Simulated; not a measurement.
### Question
SrTe (rock salt, Fm-3m) is relaxed with PBE in a plane-wave PAW code. What lattice parameters of the conventional cell result?

### Answer
a = 6.719 Å.

### Question
Is it a metal or does it have a gap at this level?

### Answer
A gap of 1.78 eV, indirect.

Measured, for comparison: a (Å) 6.659 [temperature not stated; as given in S. C. Rakesh Roshan, N. Yedukondalu, Rajmohan Muthaiah et al., ACS Applied Energy Materials (2021), arXiv:2110.13857] against 6.719. The calculation is for a static lattice.

Symmetry was held in the PBE relaxation. Scalar-relativistic: spin–orbit coupling is off unless named, which matters more the heavier the elements.

Potentials: the later of the program's two PAW sets.
